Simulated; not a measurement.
Results of LC-ωPBE (plane waves, PAW) for antiferromagnetic bcc Cr.

Numerical settings: plane-wave cutoff 460 eV, 10×10×10 k mesh, Fermi–Dirac smearing 0.05 eV, spin-polarised with opposed moments, scalar-relativistic PAW data made under PBE.

Pressure at four volumes; x = ln(V/13.583 Å³). One pressure is withheld.

```csv
V (Å³/atom),x,P (GPa)
12.827,-0.0573,?
13.231,-0.0263,3.46
13.583,0.0000,-0.12
14.249,0.0479,-5.57
```

Q: Pass a parabola P(x) through the three rows shown, estimate the bulk modulus and its pressure derivative near zero pressure, and predict the withheld pressure.

A: Slopes between the rows: (-0.12 − (3.46))/(0.0000 − (-0.0263)) = -136.12 and (-5.57 − (-0.12))/(0.0479 − (0.0000)) = -113.78 GPa. Their difference over the span 0.0742 is c = 22.34/0.0742 = 301.1 GPa, so P(x) = 3.46 + (-136.12)(x − (-0.0263)) + 301.1 (x − (-0.0263))(x − (0.0000)). At the middle row B = −dP/dx = −[-136.12 + 301.1 × 0.0263] = 128.2 GPa, and B′ = dB/dP = 2c/B = 4.7. At x = -0.0573 the parabola gives 8.21 GPa; the run gives 8.30 GPa. The Birch–Murnaghan fit to the energies at all volumes has B0 = 129 GPa and B′ = 4.9.

Measured, for comparison: bulk modulus 194 GPa (corrected for temperature and zero-point phonon effects, our sources range from 174 to 205; as tabulated in Levämäki et al. (2014), arXiv:1402.3671). The computed 129 GPa lies below that whole range.

Note: the cell is over a tenth larger than the published one: LC-ωPBE gives an insulator here, with a gap of about 3.8 eV on the mesh and moments of about 3 μB per atom, whereas real chromium is a metal with much smaller moments, so the volume, pressures and bulk modulus belong to this unphysical state; the commensurate order stands in for chromium's spin-density wave, and the size of the moments varies much between levels; the collinear magnetic order is the start's and need not be the measured one.

The program is a code for electronic structure.
